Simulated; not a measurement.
**SiH₅ (doublet): one geometry, many settings at distance Si1–H5 along a hydrogen transfer = 1.736 Å**

Aim: run SiH₅ (doublet) at one geometry under a spread of methods and options, and see what each costs and gives.

Computed with an electronic-structure code, Gaussian basis. Level: the settings change from run to run.

10 further runs of the same task are left out: 9 that didn't finish, 1 set aside as unsound or not needed.

### 1 The system

The geometry derives from fragments relaxed apart (PBE0/def2-TZVP) and kept rigid, so it is no stationary point. A hydrogen atom is moved between rigid fragments.

6 atoms, charge 0, spin multiplicity 2.

Atoms are counted from 1 here; the program's logs count them from 0.

Bond lengths: Si1–H2 1.485 Å, Si1–H3 1.485 Å, Si1–H4 1.485 Å. Angles: H2–Si1–H3 109.5°, H2–Si1–H4 109.5°, H3–Si1–H4 109.5°.

### 2 BCCD(T) on ROHF/6-31G

in.yaml reads:

```yaml
crystal:
  periodic: [false, false, false]
  atoms:
    - {symbol: Si, position_ang: [-0.093365, 0.000000, 0.000000]}
    - {symbol: H, position_ang: [-0.588237, 1.399708, 0.000000]}
    - {symbol: H, position_ang: [-0.588237, -0.699854, 1.212183]}
    - {symbol: H, position_ang: [-0.588237, -0.699854, -1.212183]}
    - {symbol: H, position_ang: [1.642635, 0.000000, 0.000000]}
    - {symbol: H, position_ang: [2.723635, 0.000000, 0.000000]}
basis:
  gaussian: {orbitals: 6-31G}
magnetization: {spin_polarized: false, initial_magnetization: 1}
correlation: {method: bccd_t, electrons: outside_noble_gas}
accuracy: high
output: {forces: true}
```

Run with:

```console
$ dft run in.yaml --threads 1 --pin off --events-out ev --progress --plain --max-ram 2393MiB
```

Standard output (excerpt; [...] marks lines left out):

```text
Functional definition: HF
  name "HF"
  cite "Fock, Z. Phys. 61, 126 (1930) doi:10.1007/BF01340294"
  parent pbe
[...]
536 factors; integrals over basis functions are off by at most 4.6e-9 eV
[...]
mean field -7936.02622373 eV, -291.6435844904 hartree, gradient 4.4e-8 eV, S^2 0.750000; 0 other end points of the search recorded, 0 dependent functions left out
5 core orbitals not correlated: weight in the atoms' cores, before any rotation towards them, 1.000 or more for the frozen orbitals, at most 0.000 for the correlated occupied ones
reference -7936.02622373 eV, -291.6435844904 hartree; 5, 4 occupied and 13, 14 virtual orbitals, 536 factors
second order -1.87204877 eV of doubles, -0.10603401 eV of singles
cycle   1  -2.51039992 eV  change   -5.3e-1 eV  update   6.4e-2
[...]
cycle  21  -2.77328775 eV  change  -2.2e-10 eV  update  7.4e-10
perturbative correction -0.02948756 eV, -0.0010836479 hartree
[...]
Total energy: -7938.82899905 eV, -291.7465845834 hartree
Atom 0 at    -0.093365     0.000000     0.000000 Å, force     0.323551    -0.000004    -0.000000 eV/Å
Atom 1 at    -0.588237     1.399708     0.000000 Å, force    -0.127059     0.567793     0.000000 eV/Å
Atom 2 at    -0.588237    -0.699854     1.212183 Å, force    -0.127058    -0.283895     0.491719 eV/Å
Atom 3 at    -0.588237    -0.699854    -1.212183 Å, force    -0.127058    -0.283895    -0.491719 eV/Å
Atom 4 at     1.642635     0.000000     0.000000 Å, force     0.790103    -0.000000    -0.000000 eV/Å
Atom 5 at     2.723635     0.000000     0.000000 Å, force    -0.732479     0.000000     0.000000 eV/Å
Dipole moment:    -0.065484     0.000000     0.000000 e Å
```

Wall time 1.3 s (1 thread of Arm Neoverse V1, shared host).

From the report: correlation -2.8028 eV; largest double amplitude 0.06.

### 3 CCSDT(Q)/B on ROHF/6-31G

in.yaml, as its differences from that of step 2:

```diff
@@ -12,4 +12,2 @@
 magnetization: {spin_polarized: false, initial_magnetization: 1}
-correlation: {method: bccd_t, electrons: outside_noble_gas}
-accuracy: high
-output: {forces: true}
+correlation: {method: ccsdt_q_b, electrons: outside_noble_gas}
```

The command is unchanged.

Standard output (excerpt; [...] marks lines left out):

```text
Functional definition: HF
  name "HF"
  cite "Fock, Z. Phys. 61, 126 (1930) doi:10.1007/BF01340294"
  parent pbe
[...]
507 factors; integrals over basis functions are off by at most 1.3e-7 eV
[...]
mean field -7936.02622372 eV, -291.6435844898 hartree, gradient 7.6e-7 eV, S^2 0.750000; 0 other end points of the search recorded, 0 dependent functions left out
5 core orbitals not correlated: weight in the atoms' cores, before any rotation towards them, 1.000 or more for the frozen orbitals, at most 0.000 for the correlated occupied ones
reference -7936.02622372 eV, -291.6435844898 hartree; 5, 4 occupied and 13, 14 virtual orbitals, 507 factors
second order -1.87204876 eV of doubles, -0.10603400 eV of singles
cycle   1  -2.48589856 eV  change   -5.0e-1 eV  update   6.4e-2
[...]
cycle  14  -2.81400099 eV  change    1.5e-7 eV  update   2.0e-7
perturbative correction -0.00115964 eV, -0.0000426161 hartree
Total energy: -7938.84138435 eV, -291.7470397347 hartree
```

Wall time 2.8 s (1 thread of Arm Neoverse V1, shared host).

From the report: correlation -2.8152 eV; T1 0.028; largest double amplitude 0.07.

### 4 NEVPT2(3,8)/6-31G

in.yaml, as its differences from that of step 3:

```diff
@@ -12,2 +12,3 @@
 magnetization: {spin_polarized: false, initial_magnetization: 1}
-correlation: {method: ccsdt_q_b, electrons: outside_noble_gas}
+correlation: {method: sc_nevpt2, electrons: all, active_space: {window: {electrons: 3, orbitals: 8}}}
+output: {forces: true}
```

The command is unchanged.

Standard output (excerpt; [...] marks lines left out):

```text
Functional definition: HF
  name "HF"
  cite "Fock, Z. Phys. 61, 126 (1930) doi:10.1007/BF01340294"
  parent pbe
[...]
300 factors; integrals over basis functions are off by at most 6.3e-4 eV
[...]
mean field -7936.02608506 eV, -291.6435793944 hartree, gradient 7.5e-7 eV, S^2 0.750000; 0 other end points of the search recorded, 0 dependent functions left out
reference -7936.02608506 eV, -291.6435793944 hartree; 10, 9 occupied and 13, 14 virtual orbitals, 300 factors
state -7936.91996143 eV, -291.6764287449 hartree
state -7936.91996143 eV, -291.6764287449 hartree; corrected -7938.42279331 eV, -291.7316567979 hartree
state -7936.55824055 eV, -291.6631357477 hartree
state -7936.55824055 eV, -291.6631357477 hartree; corrected -7938.25192911 eV, -291.7253776542 hartree
state -7936.91996143 eV, -291.6764287449 hartree; corrected -7938.42279331 eV, -291.7316567979 hartree
[...]
WARN: the results are in doubt because close orbitals or states may skew the forces
Total energy: -7938.42279331 eV, -291.7316567979 hartree
Atom 0 at    -0.093365     0.000000     0.000000 Å, force     0.202403     0.000234     0.000000 eV/Å
Atom 1 at    -0.588237     1.399708     0.000000 Å, force    -0.068173     0.385050     0.000000 eV/Å
Atom 2 at    -0.588237    -0.699854     1.212183 Å, force    -0.068292    -0.192649     0.333576 eV/Å
Atom 3 at    -0.588237    -0.699854    -1.212183 Å, force    -0.068292    -0.192649    -0.333576 eV/Å
Atom 4 at     1.642635     0.000000     0.000000 Å, force     0.696950    -0.000000    -0.000000 eV/Å
Atom 5 at     2.723635     0.000000     0.000000 Å, force    -0.694595     0.000015     0.000000 eV/Å
Dipole moment:    -0.064591     0.000016     0.000000 e Å
In doubt: close orbitals or states may skew the forces
```

Run time: 1.4 s. Hardware: 1 thread of Arm Neoverse V1, shared host.

From the report: 154 determinants; active occupations 1.96, 1.00, 0.04, 0.00, 0.00, 0.00, 0.00, 0.00. The program marks this result as in doubt; its last lines say why.

### 5 CISD/6-31G

in.yaml, as its differences from that of step 4:

```diff
@@ -12,3 +12,2 @@
 magnetization: {spin_polarized: false, initial_magnetization: 1}
-correlation: {method: sc_nevpt2, electrons: all, active_space: {window: {electrons: 3, orbitals: 8}}}
-output: {forces: true}
+correlation: {active_space: {ras: {orbitals: [9, 1, 13], electrons: 19, max_holes: 2, max_particles: 2}, fixed_orbitals: true}}
```

The command is unchanged.

Standard output:

```text
Functional definition: HF
  name "HF"
  cite "Fock, Z. Phys. 61, 126 (1930) doi:10.1007/BF01340294"
  parent pbe
  exchange = exact_x
  correlation = 0
300 factors; integrals over basis functions are off by at most 6.3e-4 eV
mean field evaluation 1: about -7935.5388 eV, gradient 7.5e0 eV
mean field evaluation 2: about -7935.5419 eV, gradient 7.5e0 eV
mean field evaluation 4: about -7935.9940 eV, gradient 7.1e-1 eV
mean field evaluation 8: about -7936.0261 eV, gradient 4.4e-2 eV
mean field -7936.02608506 eV, -291.6435793944 hartree, gradient 7.5e-7 eV, S^2 0.750000; 0 other end points of the search recorded, 0 dependent functions left out
reference -7936.02608506 eV, -291.6435793944 hartree; 10, 9 occupied and 13, 14 virtual orbitals, 300 factors
state -7938.74562148 eV, -291.7435205144 hartree
Total energy: -7938.74562148 eV, -291.7435205144 hartree
```

It took 1.5 s on 1 thread of Arm Neoverse V1, shared host.

From the report: 19,432 determinants.

### 6 CCSD on ROHF/def2-SVPD

in.yaml, as its differences from that of step 5:

```diff
@@ -10,4 +10,6 @@
 basis:
-  gaussian: {orbitals: 6-31G}
+  gaussian: {orbitals: def2-SVPD}
 magnetization: {spin_polarized: false, initial_magnetization: 1}
-correlation: {active_space: {ras: {orbitals: [9, 1, 13], electrons: 19, max_holes: 2, max_particles: 2}, fixed_orbitals: true}}
+correlation: {method: ccsd, electrons: outside_noble_gas}
+scf: {lower_state_search: off}
+output: {forces: true}
```

Same command.

Standard output (excerpt; [...] marks lines left out):

```text
Functional definition: HF
  name "HF"
  cite "Fock, Z. Phys. 61, 126 (1930) doi:10.1007/BF01340294"
  parent pbe
[...]
627 factors; integrals over basis functions are off by at most 1.1e-3 eV
[...]
mean field -7935.43768509 eV, -291.6219560943 hartree, gradient 2.7e-6 eV, S^2 0.750000; 0 other end points of the search recorded, 0 dependent functions left out
5 core orbitals not correlated: weight in the atoms' cores, before any rotation towards them, 1.000 or more for the frozen orbitals, at most 0.000 for the correlated occupied ones
reference -7935.43768509 eV, -291.6219560943 hartree; 5, 4 occupied and 54, 55 virtual orbitals, 627 factors
second order -3.67154282 eV of doubles, -0.10852505 eV of singles
cycle   1  -4.47606991 eV  change   -6.9e-1 eV  update   6.5e-2
[...]
cycle  11  -4.76524087 eV  change   -2.7e-7 eV  update   1.1e-6
[...]
Total energy: -7940.20292596 eV, -291.7970754662 hartree
Atom 0 at    -0.093365     0.000000     0.000000 Å, force     0.168489    -0.000004     0.000000 eV/Å
Atom 1 at    -0.588237     1.399708     0.000000 Å, force     0.071509     0.052381    -0.000000 eV/Å
Atom 2 at    -0.588237    -0.699854     1.212183 Å, force     0.071510    -0.026189     0.045359 eV/Å
Atom 3 at    -0.588237    -0.699854    -1.212183 Å, force     0.071510    -0.026189    -0.045359 eV/Å
Atom 4 at     1.642635     0.000000     0.000000 Å, force     0.407888    -0.000000    -0.000000 eV/Å
Atom 5 at     2.723635     0.000000     0.000000 Å, force    -0.790905     0.000000    -0.000000 eV/Å
Dipole moment:    -0.100800     0.000000     0.000000 e Å
Checks for a lower state left out: starts, cluster_reference, orbital_swaps, neighbouring_geometries, increment
```

Run time: 6 s. Hardware: 1 thread of Arm Neoverse V1, shared host; peak memory 0.26 GiB.

From the report: correlation -4.7652 eV; T1 0.029; largest double amplitude 0.04.

### 7 CCSDT/def2-SVP

in.yaml, as its differences from that of step 6:

```diff
@@ -10,6 +10,6 @@
 basis:
-  gaussian: {orbitals: def2-SVPD}
+  gaussian: {orbitals: def2-SVP}
 magnetization: {spin_polarized: false, initial_magnetization: 1}
-correlation: {method: ccsd, electrons: outside_noble_gas}
-scf: {lower_state_search: off}
+hamiltonian: {xc: {name: r2SCAN}}
+correlation: {method: ccsdt, electrons: outside_noble_gas, diis_vectors: 12}
 output: {forces: true}
```

Same command.

Standard output (excerpt; [...] marks lines left out):

```text
Functional definition: r2SCAN
  name "r2SCAN"
  cite "Furness, Kaplan, Ning, Perdew & Sun, J. Phys. Chem. Lett. 11, 8208 (2020) doi:10.1021/acs.jpclett.0c02405"
  cite "Furness, Kaplan, Ning, Perdew & Sun, J. Phys. Chem. Lett. 11, 9248 (2020) doi:10.1021/acs.jpclett.0c03077"
  parent r2scan
[...]
716 factors; integrals over basis functions are off by at most 2.0e-7 eV
[...]
mean field -7952.52499869 eV, -292.2499032868 hartree, gradient 1.5e-6 eV, S^2 0.750000; 0 other end points of the search recorded, 0 dependent functions left out
5 core orbitals not correlated: weight in the atoms' cores, before any rotation towards them, 1.000 or more for the frozen orbitals, at most 0.000 for the correlated occupied ones
reference -7935.09251401 eV, -291.6092712909 hartree; 5, 4 occupied and 33, 34 virtual orbitals, 716 factors
second order -3.66359861 eV of doubles, -0.27226232 eV of singles
cycle   1  -4.53305965 eV  change   -5.9e-1 eV  update   6.0e-2
[...]
cycle  13  -4.86626661 eV  change    7.3e-7 eV  update   6.0e-7
[...]
Total energy: -7939.95878062 eV, -291.7881032904 hartree
Atom 0 at    -0.093365     0.000000     0.000000 Å, force     0.218618    -0.000009     0.000000 eV/Å
Atom 1 at    -0.588237     1.399708     0.000000 Å, force     0.067217     0.044115     0.000000 eV/Å
Atom 2 at    -0.588237    -0.699854     1.212183 Å, force     0.067221    -0.022053     0.038194 eV/Å
Atom 3 at    -0.588237    -0.699854    -1.212183 Å, force     0.067221    -0.022053    -0.038194 eV/Å
Atom 4 at     1.642635     0.000000     0.000000 Å, force     0.355587     0.000000     0.000000 eV/Å
Atom 5 at     2.723635     0.000000     0.000000 Å, force    -0.775862    -0.000000    -0.000000 eV/Å
Dipole moment:    -0.094558    -0.000000    -0.000000 e Å
```

It took 58 s on 1 thread of Arm Neoverse V1, shared host; peak memory 0.82 GiB.

From the report: correlation -4.8663 eV; T1 0.024; largest double amplitude 0.06. The orbitals are Kohn-Sham ones, so correlation energy and T1 don't compare with those on Hartree-Fock orbitals.

### 8 The runs in one table

Where basis and cores are those of an earlier FCI/6-31G run (-7938.8418 eV), and the state is the same kind, the miss against it is given. † marks a result that the program doubts.

| level | correlated | functions | energy (eV) | from FCI (meV) | time |
| --- | --- | --- | --- | --- | --- |
| BCCD(T) on ROHF/6-31G | outside noble gas | 23 | -7938.8290 | 12.8 | 1.3 s |
| CCSDT(Q)/B on ROHF/6-31G | outside noble gas | 23 | -7938.8414 | 0.4 | 2.8 s |
| NEVPT2(3,8)/6-31G † | all | 23 | -7938.4228 |  | 1.4 s |
| CISD/6-31G | all | 23 | -7938.7456 |  | 1.5 s |
| CCSD on ROHF/def2-SVPD | outside noble gas | 64 | -7940.2029 |  | 6 s |
| CCSDT/def2-SVP (on r2SCAN orbitals) | outside noble gas | 43 | -7939.9588 |  | 58 s |

### 9 Outcome

```
quantity                                      value
    runs                                          6
quickest               BCCD(T) on ROHF/6-31G, 1.3 s
 slowest  CCSDT/def2-SVP (on r2SCAN orbitals), 58 s
```

In words: Total energies in different bases, with other cores or another treatment of relativity can't be set against each other. CCSDT/def2-SVP (on r2SCAN orbitals) took 45 times as long as BCCD(T) on ROHF/6-31G; the jobs differ in more than the method. Among the correlated runs with a miss given, it spans +0 to +13 meV.
